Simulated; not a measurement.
2H MoS2, treated with PBE0-D3(BJ) (plane waves, PAW).

The cell is the one relaxed with PBE-D3(BJ): a = 3.149 Å, b = 3.149 Å, c = 12.090 Å, α = 90.00°, β = 90.00°, γ = 120.00°.

Problem. What does this level give for the interlayer binding energy?

Solution. 
- interlayer binding energy: 38.1 meV/Å²

Measured, for comparison: interlayer binding energy 34.3 ± 8 meV/Å² (temperature not stated, no zero-point or thermal correction, bulk; as tabulated in Ning et al. (2022), arXiv:2204.11717). Computed (rounded) less measured: interlayer binding energy +11 % (inside the measured uncertainty).

Computing time: about 6 core-minutes (a rough figure).
